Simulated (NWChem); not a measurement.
# C2H6S (dimethyl sulfide): B3LYP/jorge-DZP

Aim: the vertical ionisation energy of C2H6S (dimethyl sulfide) at B3LYP/jorge-DZP, from 2 runs. 

The calculation is run with NWChem 7.3.0.

**Experimental background.**

NIST CCCBDB quotes, for the gas: dipole moment 1.5 D.

The results are compared with them further down.

## (1) The structure to begin with

C2H6S: 9 atoms, total charge 0, spin state singlet. SMILES: `CSC`. Geometry: relaxed at PBE0-D4/def2-TZVP.

Bond lengths: C1–S2 1.795 Å, S2–C3 1.795 Å, C1–H4 1.092 Å, C1–H5 1.090 Å, C1–H6 1.092 Å, C3–H7 1.092 Å, C3–H8 1.090 Å, C3–H9 1.092 Å. Some angles: C1–S2–C3 99.4°, S2–C1–H4 111.2°, S2–C1–H5 107.2°, S2–C1–H6 111.2°, S2–C3–H7 111.2°, S2–C3–H8 107.2°, S2–C3–H9 111.2°, H4–C1–H5 108.7°, H4–C1–H6 109.7°, H5–C1–H6 108.7°.

## (2) The energy at B3LYP/jorge-DZP

File c2h6s.nw:

```
start c2h6s
memory total 2200 mb
geometry units angstrom noautosym nocenter noautoz
   C     -0.474900     1.046900    -0.732500
   S      0.826500    -0.185400    -0.836000
   C      0.522600    -1.063400     0.700100
   H     -1.461300     0.579200    -0.706700
   H     -0.404700     1.666000    -1.627400
   H     -0.347400     1.684100     0.145100
   H     -0.474300    -1.508800     0.710500
   H      1.262800    -1.861300     0.767400
   H      0.639300    -0.403800     1.562500
end
basis spherical bse
   C library jorge-DZP
   S library jorge-DZP
   H library jorge-DZP
end
dft
   xc b3lyp
   grid fine
   convergence energy 1e-08
   iterations 100
   mulliken
   noprint "final vectors analysis"
end
task dft energy
```

Started as:

```
$ nwchem c2h6s.nw > c2h6s.out
```

Standard output, shortened:

```text
[...]
          Wavefunction type:  closed shell.
          No. of atoms     :     9
          No. of electrons :    34
[...]
          Charge           :     0
          Spin multiplicity:     1
[...]
          AO basis - number of functions:    84
[...]
              XC Information
              --------------
                         B3LYP Method XC Potential
                     Hartree-Fock (Exact) Exchange  0.200
                        Slater Exchange Functional  0.800 local
                    Becke 1988 Exchange Functional  0.720 non-local
              Lee-Yang-Parr Correlation Functional  0.810
                  VWN I RPA Correlation Functional  0.190 local
[...]
 d= 0,ls=0.0,diis     1   -478.0064146993 -5.89D+02  6.08D-03  1.84D+00     2.1
[...]
 d= 0,ls=0.0,diis     8   -478.0355446263 -7.41D-10  1.22D-06  1.21D-08    14.0
         Total DFT energy =     -478.035544626340
      One electron energy =     -877.424807653904
           Coulomb energy =      326.804505775104
    Exchange-Corr. energy =      -38.812316713895
 Nuclear repulsion energy =      111.397073966355
[...]
      Total Density - Mulliken Population Analysis
     ---------------------------------------------
    Atom       Charge   Shell Charges
 -----------   ------   -------------------------------------------------------
    1 C    6     6.18   0.93  1.05  0.70  0.45  2.54  0.47  0.04
    2 S   16    16.07   0.32  0.74  0.76  0.16  1.99  1.11  0.74  5.68  0.68  2.22  1.56  0.11
    3 C    6     6.18   0.93  1.05  0.70  0.45  2.54  0.47  0.04
    4 H    1     0.93   0.73  0.17  0.02
    5 H    1     0.93   0.73  0.17  0.02
    6 H    1     0.93   0.73  0.17  0.02
    7 H    1     0.93   0.73  0.17  0.02
    8 H    1     0.93   0.73  0.17  0.02
    9 H    1     0.93   0.73  0.17  0.02
[...]
```

It took 15 s on 1 thread of Intel Xeon Platinum 8488C (Sapphire Rapids), shared host; peak memory 0.12 GiB.

## (3) The doublet cation

File c2h6s.nw:

```
start c2h6s
title "C2H6S"
memory stack 880 mb heap 220 mb global 1100 mb
charge 1

geometry units au noautosym nocenter noautoz
  C   -0.89743094   1.97835428  -1.38422439
  S    1.56185864  -0.35035522  -1.57981104
  C    0.98757087  -2.00953476   1.32299726
  H   -2.76145679   1.09452937  -1.33546945
  H   -0.76477216   3.14828372  -3.07534030
  H   -0.65649086   3.18248777   0.27419926
  H   -0.89629710  -2.85121878   1.34265041
  H    2.38634615  -3.51734724   1.45017583
  H    1.20810191  -0.76307141   2.95269707
end

basis spherical bse
  * library jorge-DZP
end

dft
  xc b3lyp
  mult 2
  grid fine
  convergence energy 1e-08
  iterations 100
  mulliken
  print low
end

task dft energy
```

Started as:

```
$ nwchem c2h6s.nw > c2h6s.out
```

Standard output, shortened:

```text
[...]
 d= 0,ls=0.0,diis     1   -477.6366605547 -5.89D+02  6.05D-03  8.31D-01     2.8
[...]
 d= 0,ls=0.0,diis    10   -477.7189338076 -4.87D-09  2.77D-07  9.39D-10    30.4
[...]
         Total DFT energy =     -477.718933807585
      One electron energy =     -868.119737320382
           Coulomb energy =      317.496425459047
    Exchange-Corr. energy =      -38.492687873564
 Nuclear repulsion energy =      111.397065927313
[...]
      Total Density - Mulliken Population Analysis
     ---------------------------------------------
    Atom       Charge   Shell Charges
 -----------   ------   -------------------------------------------------------
    1 C    6     6.22   0.93  1.05  0.71  0.47  2.55  0.48  0.04
    2 S   16    15.52   0.32  0.74  0.76  0.16  2.00  1.21  0.69  5.68  0.65  2.15  1.05  0.12
    3 C    6     6.22   0.93  1.05  0.71  0.47  2.55  0.48  0.04
    4 H    1     0.84   0.70  0.11  0.03
    5 H    1     0.85   0.71  0.11  0.03
    6 H    1     0.84   0.70  0.11  0.03
    7 H    1     0.84   0.70  0.11  0.03
    8 H    1     0.85   0.71  0.11  0.03
    9 H    1     0.84   0.70  0.11  0.03
[...]
      <S2> =      0.7535 (Exact =     0.7500)
[...]
```

Wall time 31 s (1 thread of Intel Xeon Platinum 8488C (Sapphire Rapids), shared host); peak memory 0.12 GiB.

## (4) What came out

At B3LYP/jorge-DZP:

| quantity | value |
| --- | --- |
| singlet C2H6S: total energy | -478.03554 Eh |
| singlet C2H6S: dipole moment | 1.53 D |
| doublet cation: total energy | -477.71893 Eh |
| doublet cation: ⟨S²⟩ | 0.753 |
| vertical ionisation energy (to the doublet cation) | 8.615 eV |

**Reading.** Removing an electron at fixed nuclei costs 8.62 eV (199 kcal/mol). At B3LYP/jorge-DZP: The measured dipole moment is 1.50 D (NIST CCCBDB); the computed value is 0.03 D (2.2 %) too high. Mulliken charges (doublet cation) run from -0.22 on C1 to +0.48 on S2; they depend strongly on the basis.
